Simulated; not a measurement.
# LiH2− (singlet): r2SCANh, wB97M-V, B2PLYP, PBE-QIDH over a scan of the angle H2–Li1–H3, aug-cc-pVTZ

How well do these functionals follow the top wave-function level for LiH2− (singlet) over a scan of the angle H2–Li1–H3?

Computed with an electronic-structure code, Gaussian basis. Level: aug-cc-pVTZ, all electrons in the functionals, frozen cores in the correlation of double hybrids and RPA.

Plan: r2SCANh, wB97M-V, B2PLYP, PBE-QIDH, at 69.2°; 89.3°; 107.0°; 118.4°; 138.6°; 158.8°; 180.0°.

19 further runs of the same task are left out: 7 for a known fault of the program, 8 that didn't finish, 4 set aside as unsound or not needed. Runs told in other sessions of the task aren't counted.

### 1 The geometry

The geometry derives from a PBE0/def2-TZVPD stationary point (not a proven minimum). One angle is set to the value named; bond lengths are kept.

3 atoms, charge -1, spin multiplicity 1.

Atoms are counted from 1 here; the program's logs count them from 0.

Bond lengths: Li1–H2 1.733 Å, Li1–H3 1.733 Å. Angles: H2–Li1–H3 180.0°.

No dispersion term is added; wB97M-V holds VV10 nonlocal correlation.

The geometry shown and the zero of energy belong to the point 180.0°. The yardstick, FCI, and other wave-function levels (R restricted, U unrestricted, valence and pair active spaces) come from earlier runs.

### 2 r2SCANh, 69.2°

Input file in.yaml:

```yaml
crystal:
  periodic: [false, false, false]
  atoms:
    - {symbol: Li, position_ang: [-0.321002, 0.000000, 0.000000]}
    - {symbol: H, position_ang: [1.105263, 0.000000, -0.983914]}
    - {symbol: H, position_ang: [1.105263, 0.000000, 0.983914]}
basis:
  gaussian: {orbitals: aug-cc-pVTZ}
total_charge: -1
magnetization: {spin_polarized: true, initial_magnetization: 0}
hamiltonian: {xc: {name: r2SCANh}}
```

Command:

```sh
$ dft run in.yaml --threads 1 --pin off --events-out ev --progress --plain --max-ram 2393MiB
```

Standard output (excerpt; [...] marks lines left out):

```text
Functional definition: r2SCANh
  name "r2SCANh"
  cite "Bursch, Neugebauer, Ehlert & Grimme, J. Chem. Phys. 156, 134105 (2022) doi:10.1063/5.0086040"
  cite "Furness, Kaplan, Ning, Perdew & Sun, J. Phys. Chem. Lett. 11, 8208 (2020) doi:10.1021/acs.jpclett.0c02405"
  cite "Furness, Kaplan, Ning, Perdew & Sun, J. Phys. Chem. Lett. 11, 9248 (2020) doi:10.1021/acs.jpclett.0c03077"
  parent r2scan
[...]
282 factors; their error is unknown
[...]
mean field -234.40130466 eV, -8.6140890635 hartree, gradient 1.0e-5 eV, S^2 0.474657; 21 other end points of the search recorded, 0 dependent functions left out
reference -234.40151188 eV, -8.6140966785 hartree; 3, 3 occupied and 89, 89 virtual orbitals, 282 factors
Total energy: -234.40151188 eV, -8.6140966785 hartree
```

It took 25 s on 1 thread of Intel Xeon at 2.60GHz, shared host.

From the report: ⟨S²⟩ of the determinant 0.475 (pure singlet: 0.00).

### 3 r2SCANh, 89.3°

Input file in.yaml:

```yaml
crystal:
  periodic: [false, false, false]
  atoms:
    - {symbol: Li, position_ang: [-0.277433, 0.000000, 0.000000]}
    - {symbol: H, position_ang: [0.955247, 0.000000, -1.217711]}
    - {symbol: H, position_ang: [0.955247, 0.000000, 1.217711]}
basis:
  gaussian: {orbitals: aug-cc-pVTZ}
total_charge: -1
hamiltonian: {xc: {name: r2SCANh}}
```

The command is unchanged.

Standard output (excerpt; [...] marks lines left out):

```text
Functional definition: r2SCANh
  name "r2SCANh"
  cite "Bursch, Neugebauer, Ehlert & Grimme, J. Chem. Phys. 156, 134105 (2022) doi:10.1063/5.0086040"
  cite "Furness, Kaplan, Ning, Perdew & Sun, J. Phys. Chem. Lett. 11, 8208 (2020) doi:10.1021/acs.jpclett.0c02405"
  cite "Furness, Kaplan, Ning, Perdew & Sun, J. Phys. Chem. Lett. 11, 9248 (2020) doi:10.1021/acs.jpclett.0c03077"
  parent r2scan
[...]
282 factors; their error is unknown
[...]
mean field -234.96521171 eV, -8.6348122653 hartree, gradient 1.6e-5 eV, S^2 0.000000; 0 other end points of the search recorded, 0 dependent functions left out
reference -234.96523226 eV, -8.6348130203 hartree; 3, 3 occupied and 89, 89 virtual orbitals, 282 factors
Total energy: -234.96523226 eV, -8.6348130203 hartree
```

Run time: 1.4 s. Hardware: 1 thread of Intel Xeon at 2.60GHz, shared host.

### 4 r2SCANh, 107.0°

Input file in.yaml:

```yaml
crystal:
  periodic: [false, false, false]
  atoms:
    - {symbol: Li, position_ang: [-0.231966, 0.000000, 0.000000]}
    - {symbol: H, position_ang: [0.798696, 0.000000, -1.392859]}
    - {symbol: H, position_ang: [0.798696, 0.000000, 1.392859]}
basis:
  gaussian: {orbitals: aug-cc-pVTZ}
total_charge: -1
hamiltonian: {xc: {name: r2SCANh}}
```

The command is unchanged.

Standard output (excerpt; [...] marks lines left out):

```text
Functional definition: r2SCANh
  name "r2SCANh"
  cite "Bursch, Neugebauer, Ehlert & Grimme, J. Chem. Phys. 156, 134105 (2022) doi:10.1063/5.0086040"
  cite "Furness, Kaplan, Ning, Perdew & Sun, J. Phys. Chem. Lett. 11, 8208 (2020) doi:10.1021/acs.jpclett.0c02405"
  cite "Furness, Kaplan, Ning, Perdew & Sun, J. Phys. Chem. Lett. 11, 9248 (2020) doi:10.1021/acs.jpclett.0c03077"
  parent r2scan
[...]
282 factors; their error is unknown
[...]
mean field -235.40645093 eV, -8.6510275075 hartree, gradient 8.4e-5 eV, S^2 0.000000; 0 other end points of the search recorded, 0 dependent functions left out
reference -235.40646913 eV, -8.6510281764 hartree; 3, 3 occupied and 89, 89 virtual orbitals, 282 factors
Total energy: -235.40646913 eV, -8.6510281764 hartree
```

Run time: 1.1 s. Hardware: 1 thread of Intel Xeon at 2.60GHz, shared host.

### 5 r2SCANh, 118.4°

Input file in.yaml:

```yaml
crystal:
  periodic: [false, false, false]
  atoms:
    - {symbol: Li, position_ang: [-0.199684, 0.000000, 0.000000]}
    - {symbol: H, position_ang: [0.687543, 0.000000, -1.488337]}
    - {symbol: H, position_ang: [0.687543, 0.000000, 1.488337]}
basis:
  gaussian: {orbitals: aug-cc-pVTZ}
total_charge: -1
hamiltonian: {xc: {name: r2SCANh}}
```

Same command.

Standard output (excerpt; [...] marks lines left out):

```text
Functional definition: r2SCANh
  name "r2SCANh"
  cite "Bursch, Neugebauer, Ehlert & Grimme, J. Chem. Phys. 156, 134105 (2022) doi:10.1063/5.0086040"
  cite "Furness, Kaplan, Ning, Perdew & Sun, J. Phys. Chem. Lett. 11, 8208 (2020) doi:10.1021/acs.jpclett.0c02405"
  cite "Furness, Kaplan, Ning, Perdew & Sun, J. Phys. Chem. Lett. 11, 9248 (2020) doi:10.1021/acs.jpclett.0c03077"
  parent r2scan
[...]
282 factors; their error is unknown
[...]
mean field -235.62586010 eV, -8.6590906457 hartree, gradient 1.7e-5 eV, S^2 0.000000; 0 other end points of the search recorded, 0 dependent functions left out
reference -235.62587701 eV, -8.6590912671 hartree; 3, 3 occupied and 89, 89 virtual orbitals, 282 factors
Total energy: -235.62587701 eV, -8.6590912671 hartree
```

Run time: 1.3 s. Hardware: 1 thread of Intel Xeon at 2.60GHz, shared host.

### 6 r2SCANh, 138.6°

Input file in.yaml:

```yaml
crystal:
  periodic: [false, false, false]
  atoms:
    - {symbol: Li, position_ang: [-0.137846, 0.000000, 0.000000]}
    - {symbol: H, position_ang: [0.474627, 0.000000, -1.620863]}
    - {symbol: H, position_ang: [0.474627, 0.000000, 1.620863]}
basis:
  gaussian: {orbitals: aug-cc-pVTZ}
total_charge: -1
hamiltonian: {xc: {name: r2SCANh}}
```

Same command.

Standard output (excerpt; [...] marks lines left out):

```text
Functional definition: r2SCANh
  name "r2SCANh"
  cite "Bursch, Neugebauer, Ehlert & Grimme, J. Chem. Phys. 156, 134105 (2022) doi:10.1063/5.0086040"
  cite "Furness, Kaplan, Ning, Perdew & Sun, J. Phys. Chem. Lett. 11, 8208 (2020) doi:10.1021/acs.jpclett.0c02405"
  cite "Furness, Kaplan, Ning, Perdew & Sun, J. Phys. Chem. Lett. 11, 9248 (2020) doi:10.1021/acs.jpclett.0c03077"
  parent r2scan
[...]
282 factors; their error is unknown
[...]
mean field -235.90556988 eV, -8.6693697907 hartree, gradient 4.4e-5 eV, S^2 0.000000; 0 other end points of the search recorded, 0 dependent functions left out
reference -235.90558572 eV, -8.6693703727 hartree; 3, 3 occupied and 89, 89 virtual orbitals, 282 factors
Total energy: -235.90558572 eV, -8.6693703727 hartree
```

Wall time 1.2 s (1 thread of Intel Xeon at 2.60GHz, shared host).

### 7 r2SCANh, 158.8°

Input file in.yaml:

```yaml
crystal:
  periodic: [false, false, false]
  atoms:
    - {symbol: Li, position_ang: [-0.071736, 0.000000, 0.000000]}
    - {symbol: H, position_ang: [0.247000, 0.000000, -1.703152]}
    - {symbol: H, position_ang: [0.247000, 0.000000, 1.703152]}
basis:
  gaussian: {orbitals: aug-cc-pVTZ}
total_charge: -1
hamiltonian: {xc: {name: r2SCANh}}
```

Same command.

Standard output (excerpt; [...] marks lines left out):

```text
Functional definition: r2SCANh
  name "r2SCANh"
  cite "Bursch, Neugebauer, Ehlert & Grimme, J. Chem. Phys. 156, 134105 (2022) doi:10.1063/5.0086040"
  cite "Furness, Kaplan, Ning, Perdew & Sun, J. Phys. Chem. Lett. 11, 8208 (2020) doi:10.1021/acs.jpclett.0c02405"
  cite "Furness, Kaplan, Ning, Perdew & Sun, J. Phys. Chem. Lett. 11, 9248 (2020) doi:10.1021/acs.jpclett.0c03077"
  parent r2scan
[...]
282 factors; their error is unknown
[...]
mean field -236.06607302 eV, -8.6752681722 hartree, gradient 4.1e-5 eV, S^2 0.000000; 0 other end points of the search recorded, 0 dependent functions left out
reference -236.06608872 eV, -8.6752687491 hartree; 3, 3 occupied and 89, 89 virtual orbitals, 282 factors
Total energy: -236.06608872 eV, -8.6752687491 hartree
```

Run time: 1.1 s. Hardware: 1 thread of Intel Xeon at 2.60GHz, shared host.

### 8 r2SCANh, 180.0°

Input file in.yaml:

```yaml
crystal:
  periodic: [false, false, false]
  atoms:
    - {symbol: Li, position_ang: [0.000000, 0.000000, 0.000000]}
    - {symbol: H, position_ang: [0.000000, 0.000000, -1.732720]}
    - {symbol: H, position_ang: [0.000000, 0.000000, 1.732720]}
basis:
  gaussian: {orbitals: aug-cc-pVTZ}
total_charge: -1
hamiltonian: {xc: {name: r2SCANh}}
```

Same command.

Standard output (excerpt; [...] marks lines left out):

```text
Functional definition: r2SCANh
  name "r2SCANh"
  cite "Bursch, Neugebauer, Ehlert & Grimme, J. Chem. Phys. 156, 134105 (2022) doi:10.1063/5.0086040"
  cite "Furness, Kaplan, Ning, Perdew & Sun, J. Phys. Chem. Lett. 11, 8208 (2020) doi:10.1021/acs.jpclett.0c02405"
  cite "Furness, Kaplan, Ning, Perdew & Sun, J. Phys. Chem. Lett. 11, 9248 (2020) doi:10.1021/acs.jpclett.0c03077"
  parent r2scan
[...]
282 factors; their error is unknown
[...]
mean field -236.12206530 eV, -8.6773258505 hartree, gradient 2.3e-5 eV, S^2 0.000000; 0 other end points of the search recorded, 0 dependent functions left out
reference -236.12208140 eV, -8.6773264423 hartree; 3, 3 occupied and 89, 89 virtual orbitals, 282 factors
Total energy: -236.12208140 eV, -8.6773264423 hartree
```

It took 1.1 s on 1 thread of Intel Xeon at 2.60GHz, shared host.

### 9 wB97M-V, 69.2°

Input file in.yaml:

```yaml
crystal:
  periodic: [false, false, false]
  atoms:
    - {symbol: Li, position_ang: [-0.321002, 0.000000, 0.000000]}
    - {symbol: H, position_ang: [1.105263, 0.000000, -0.983914]}
    - {symbol: H, position_ang: [1.105263, 0.000000, 0.983914]}
basis:
  gaussian: {orbitals: aug-cc-pVTZ}
total_charge: -1
magnetization: {spin_polarized: true, initial_magnetization: 0}
hamiltonian: {xc: {name: wB97M-V}}
output: {forces: true, orbitals: {seedname: orbitals}}
```

Launched as before.

Standard output (excerpt; [...] marks lines left out):

```text
Functional definition: wB97M-V
  name "wB97M-V"
  cite "Mardirossian & Head-Gordon, J. Chem. Phys. 144, 214110 (2016) doi:10.1063/1.4952647"
  cite "Becke, J. Chem. Phys. 107, 8554 (1997) doi:10.1063/1.475007"
  cite "Vydrov & Van Voorhis, J. Chem. Phys. 133, 244103 (2010) doi:10.1063/1.3521275"
  # Of w^i u^j: cxij and so on, Table III.
[...]
  gx(w, u) = 1 - cx + cx01*u + cx10*w
[...]
reference -234.07136642 eV, -8.6019640566 hartree; 3, 3 occupied and 89, 89 virtual orbitals, 282 factors
Total energy: -234.07136642 eV, -8.6019640566 hartree
Atom 0 at    -0.321002     0.000000     0.000000 Å, force     1.134145    -0.000000    -0.000000 eV/Å
Atom 1 at     1.105263     0.000000    -0.983914 Å, force    -0.567072     0.000000    -1.134617 eV/Å
Atom 2 at     1.105263     0.000000     0.983914 Å, force    -0.567072    -0.000000     1.134617 eV/Å
Dipole moment:    -1.304171     0.000000    -0.000000 e Å
```

It took 7 s on 1 thread of Intel Xeon at 2.60GHz, shared host.

From the report: ⟨S²⟩ of the determinant 0.000 (pure singlet: 0.00).

### 10 wB97M-V, 89.3°

Input file in.yaml:

```yaml
crystal:
  periodic: [false, false, false]
  atoms:
    - {symbol: Li, position_ang: [-0.277433, 0.000000, 0.000000]}
    - {symbol: H, position_ang: [0.955247, 0.000000, -1.217711]}
    - {symbol: H, position_ang: [0.955247, 0.000000, 1.217711]}
basis:
  gaussian: {orbitals: aug-cc-pVTZ}
total_charge: -1
hamiltonian: {xc: {name: wB97M-V}}
output: {orbitals: {seedname: orbitals}}
```

The command is unchanged.

Standard output (excerpt; [...] marks lines left out):

```text
Functional definition: wB97M-V
  name "wB97M-V"
  cite "Mardirossian & Head-Gordon, J. Chem. Phys. 144, 214110 (2016) doi:10.1063/1.4952647"
  cite "Becke, J. Chem. Phys. 107, 8554 (1997) doi:10.1063/1.475007"
  cite "Vydrov & Van Voorhis, J. Chem. Phys. 133, 244103 (2010) doi:10.1063/1.3521275"
  # Of w^i u^j: cxij and so on, Table III.
[...]
  gx(w, u) = 1 - cx + cx01*u + cx10*w
[...]
      + integral(e_c_pw_mod_opposite_spin*gos(b97_w_opposite, b97_u_opposite)) + vv10(b, c)
282 factors; their error is unknown
182 factors; integrals over basis functions are off by at most 9.9e-5 eV
[...]
mean field -234.76672157 eV, -8.6275178872 hartree, gradient 4.9e-5 eV, S^2 0.000000; 0 other end points of the search recorded, 0 dependent functions left out
reference -234.76679040 eV, -8.6275204166 hartree; 3, 3 occupied and 89, 89 virtual orbitals, 282 factors
Total energy: -234.76679040 eV, -8.6275204166 hartree
```

Wall time 2.7 s (1 thread of Intel Xeon at 2.60GHz, shared host).

### 11 wB97M-V, 107.0°

Input file in.yaml:

```yaml
crystal:
  periodic: [false, false, false]
  atoms:
    - {symbol: Li, position_ang: [-0.231966, 0.000000, 0.000000]}
    - {symbol: H, position_ang: [0.798696, 0.000000, -1.392859]}
    - {symbol: H, position_ang: [0.798696, 0.000000, 1.392859]}
basis:
  gaussian: {orbitals: aug-cc-pVTZ}
total_charge: -1
hamiltonian: {xc: {name: wB97M-V}}
output: {forces: true, orbitals: {seedname: orbitals}}
```

Launched as before.

Standard output (excerpt; [...] marks lines left out):

```text
Functional definition: wB97M-V
  name "wB97M-V"
  cite "Mardirossian & Head-Gordon, J. Chem. Phys. 144, 214110 (2016) doi:10.1063/1.4952647"
  cite "Becke, J. Chem. Phys. 107, 8554 (1997) doi:10.1063/1.475007"
  cite "Vydrov & Van Voorhis, J. Chem. Phys. 133, 244103 (2010) doi:10.1063/1.3521275"
  # Of w^i u^j: cxij and so on, Table III.
[...]
  gx(w, u) = 1 - cx + cx01*u + cx10*w
[...]
reference -235.22433802 eV, -8.6443349816 hartree; 3, 3 occupied and 89, 89 virtual orbitals, 282 factors
Total energy: -235.22433802 eV, -8.6443349816 hartree
Atom 0 at    -0.231966     0.000000     0.000000 Å, force     1.013912     0.000000     0.000000 eV/Å
Atom 1 at     0.798696     0.000000    -1.392859 Å, force    -0.506956     0.000000    -0.532862 eV/Å
Atom 2 at     0.798696     0.000000     1.392859 Å, force    -0.506956     0.000000     0.532862 eV/Å
Dipole moment:    -1.038111     0.000000    -0.000000 e Å
```

Run time: 2.9 s. Hardware: 1 thread of Intel Xeon at 2.60GHz, shared host.

### 12 wB97M-V, 118.4°

Input file in.yaml:

```yaml
crystal:
  periodic: [false, false, false]
  atoms:
    - {symbol: Li, position_ang: [-0.199684, 0.000000, 0.000000]}
    - {symbol: H, position_ang: [0.687543, 0.000000, -1.488337]}
    - {symbol: H, position_ang: [0.687543, 0.000000, 1.488337]}
basis:
  gaussian: {orbitals: aug-cc-pVTZ}
total_charge: -1
hamiltonian: {xc: {name: wB97M-V}}
output: {forces: true, orbitals: {seedname: orbitals}}
```

Same command.

Standard output (excerpt; [...] marks lines left out):

```text
Functional definition: wB97M-V
  name "wB97M-V"
  cite "Mardirossian & Head-Gordon, J. Chem. Phys. 144, 214110 (2016) doi:10.1063/1.4952647"
  cite "Becke, J. Chem. Phys. 107, 8554 (1997) doi:10.1063/1.475007"
  cite "Vydrov & Van Voorhis, J. Chem. Phys. 133, 244103 (2010) doi:10.1063/1.3521275"
  # Of w^i u^j: cxij and so on, Table III.
[...]
  gx(w, u) = 1 - cx + cx01*u + cx10*w
[...]
reference -235.44828070 eV, -8.6525647233 hartree; 3, 3 occupied and 89, 89 virtual orbitals, 282 factors
Total energy: -235.44828070 eV, -8.6525647233 hartree
Atom 0 at    -0.199684     0.000000     0.000000 Å, force     0.894590     0.000000    -0.000000 eV/Å
Atom 1 at     0.687543     0.000000    -1.488337 Å, force    -0.447295    -0.000000    -0.378454 eV/Å
Atom 2 at     0.687543     0.000000     1.488337 Å, force    -0.447295    -0.000000     0.378454 eV/Å
Dipole moment:    -0.899782     0.000000    -0.000000 e Å
```

Run time: 3.1 s. Hardware: 1 thread of Intel Xeon at 2.60GHz, shared host.

### 13 wB97M-V, 138.6°

Input file in.yaml:

```yaml
crystal:
  periodic: [false, false, false]
  atoms:
    - {symbol: Li, position_ang: [-0.137846, 0.000000, 0.000000]}
    - {symbol: H, position_ang: [0.474627, 0.000000, -1.620863]}
    - {symbol: H, position_ang: [0.474627, 0.000000, 1.620863]}
basis:
  gaussian: {orbitals: aug-cc-pVTZ}
total_charge: -1
hamiltonian: {xc: {name: wB97M-V}}
output: {forces: true, orbitals: {seedname: orbitals}}
```

The command is unchanged.

Standard output (excerpt; [...] marks lines left out):

```text
Functional definition: wB97M-V
  name "wB97M-V"
  cite "Mardirossian & Head-Gordon, J. Chem. Phys. 144, 214110 (2016) doi:10.1063/1.4952647"
  cite "Becke, J. Chem. Phys. 107, 8554 (1997) doi:10.1063/1.475007"
  cite "Vydrov & Van Voorhis, J. Chem. Phys. 133, 244103 (2010) doi:10.1063/1.3521275"
  # Of w^i u^j: cxij and so on, Table III.
[...]
  gx(w, u) = 1 - cx + cx01*u + cx10*w
[...]
reference -235.73245053 eV, -8.6630077718 hartree; 3, 3 occupied and 89, 89 virtual orbitals, 282 factors
Total energy: -235.73245053 eV, -8.6630077718 hartree
Atom 0 at    -0.137846     0.000000     0.000000 Å, force     0.633503    -0.000000    -0.000000 eV/Å
Atom 1 at     0.474627     0.000000    -1.620863 Å, force    -0.316752     0.000000    -0.179975 eV/Å
Atom 2 at     0.474627     0.000000     1.620863 Å, force    -0.316752     0.000000     0.179975 eV/Å
Dipole moment:    -0.625467     0.000000    -0.000000 e Å
```

Run time: 3 s. Hardware: 1 thread of Intel Xeon at 2.60GHz, shared host.

### 14 wB97M-V, 158.8°

Input file in.yaml:

```yaml
crystal:
  periodic: [false, false, false]
  atoms:
    - {symbol: Li, position_ang: [-0.071736, 0.000000, 0.000000]}
    - {symbol: H, position_ang: [0.247000, 0.000000, -1.703152]}
    - {symbol: H, position_ang: [0.247000, 0.000000, 1.703152]}
basis:
  gaussian: {orbitals: aug-cc-pVTZ}
total_charge: -1
hamiltonian: {xc: {name: wB97M-V}}
output: {forces: true, orbitals: {seedname: orbitals}}
```

The command is unchanged.

Standard output (excerpt; [...] marks lines left out):

```text
Functional definition: wB97M-V
  name "wB97M-V"
  cite "Mardirossian & Head-Gordon, J. Chem. Phys. 144, 214110 (2016) doi:10.1063/1.4952647"
  cite "Becke, J. Chem. Phys. 107, 8554 (1997) doi:10.1063/1.475007"
  cite "Vydrov & Van Voorhis, J. Chem. Phys. 133, 244103 (2010) doi:10.1063/1.3521275"
  # Of w^i u^j: cxij and so on, Table III.
[...]
  gx(w, u) = 1 - cx + cx01*u + cx10*w
[...]
reference -235.89515336 eV, -8.6689869905 hartree; 3, 3 occupied and 89, 89 virtual orbitals, 282 factors
Total energy: -235.89515336 eV, -8.6689869905 hartree
Atom 0 at    -0.071736     0.000000     0.000000 Å, force     0.335259     0.000000    -0.000000 eV/Å
Atom 1 at     0.247000     0.000000    -1.703152 Å, force    -0.167629    -0.000000    -0.067176 eV/Å
Atom 2 at     0.247000     0.000000     1.703152 Å, force    -0.167629    -0.000000     0.067176 eV/Å
Dipole moment:    -0.326373     0.000000     0.000000 e Å
```

Wall time 2.9 s (1 thread of Intel Xeon at 2.60GHz, shared host).

### 15 wB97M-V, 180.0°

Input file in.yaml:

```yaml
crystal:
  periodic: [false, false, false]
  atoms:
    - {symbol: Li, position_ang: [0.000000, 0.000000, 0.000000]}
    - {symbol: H, position_ang: [0.000000, 0.000000, -1.732720]}
    - {symbol: H, position_ang: [0.000000, 0.000000, 1.732720]}
basis:
  gaussian: {orbitals: aug-cc-pVTZ}
total_charge: -1
hamiltonian: {xc: {name: wB97M-V}}
output: {forces: true, orbitals: {seedname: orbitals}}
```

Same command.

Standard output (excerpt; [...] marks lines left out):

```text
Functional definition: wB97M-V
  name "wB97M-V"
  cite "Mardirossian & Head-Gordon, J. Chem. Phys. 144, 214110 (2016) doi:10.1063/1.4952647"
  cite "Becke, J. Chem. Phys. 107, 8554 (1997) doi:10.1063/1.475007"
  cite "Vydrov & Van Voorhis, J. Chem. Phys. 133, 244103 (2010) doi:10.1063/1.3521275"
  # Of w^i u^j: cxij and so on, Table III.
[...]
  gx(w, u) = 1 - cx + cx01*u + cx10*w
[...]
reference -235.95199334 eV, -8.6710758214 hartree; 3, 3 occupied and 89, 89 virtual orbitals, 282 factors
Total energy: -235.95199334 eV, -8.6710758214 hartree
Atom 0 at     0.000000     0.000000     0.000000 Å, force     0.000000     0.000000     0.000000 eV/Å
Atom 1 at     0.000000     0.000000    -1.732720 Å, force    -0.000000     0.000000    -0.028689 eV/Å
Atom 2 at     0.000000     0.000000     1.732720 Å, force    -0.000000     0.000000     0.028689 eV/Å
Dipole moment:    -0.000000     0.000000    -0.000000 e Å
```

Wall time 2.8 s (1 thread of Intel Xeon at 2.60GHz, shared host).

### 16 B2PLYP, 69.2°

Input file in.yaml:

```yaml
crystal:
  periodic: [false, false, false]
  atoms:
    - {symbol: Li, position_ang: [-0.321002, 0.000000, 0.000000]}
    - {symbol: H, position_ang: [1.105263, 0.000000, -0.983914]}
    - {symbol: H, position_ang: [1.105263, 0.000000, 0.983914]}
basis:
  gaussian: {orbitals: aug-cc-pVTZ}
total_charge: -1
magnetization: {spin_polarized: true, initial_magnetization: 0}
hamiltonian: {xc: {name: B2PLYP}}
correlation: {electrons: outside_noble_gas}
```

Launched as before.

Standard output (excerpt; [...] marks lines left out):

```text
Functional definition: B2PLYP
  name "B2PLYP"
  cite "Grimme, J. Chem. Phys. 124, 034108 (2006) doi:10.1063/1.2148954"
  cite "Becke, Phys. Rev. A 38, 3098 (1988) doi:10.1103/PhysRevA.38.3098"
  cite "Lee, Yang & Parr, Phys. Rev. B 37, 785 (1988) doi:10.1103/PhysRevB.37.785"
[...]
456 factors; integrals over basis functions are off by at most 1.1e-3 eV
[...]
mean field -233.42329535 eV, -8.5781478842 hartree, gradient 5.0e-6 eV, S^2 0.000000; 11 other end points of the search recorded, 0 dependent functions left out
1 core orbitals not correlated: weight in the atoms' cores, before any rotation towards them, 1.000 or more for the frozen orbitals, at most 0.000 for the correlated occupied ones
reference -233.42342768 eV, -8.5781527472 hartree; 2, 2 occupied and 89, 89 virtual orbitals, 456 factors
second order -2.25473113 eV of doubles, -0.00000000 eV of singles
Total energy: -234.03220509 eV, -8.6005249043 hartree
```

Run time: 16 s. Hardware: 1 thread of Intel Xeon at 2.60GHz, shared host.

From the report: ⟨S²⟩ of the determinant 0.000 (pure singlet: 0.00).

(Part 1 of 2 ends here.)
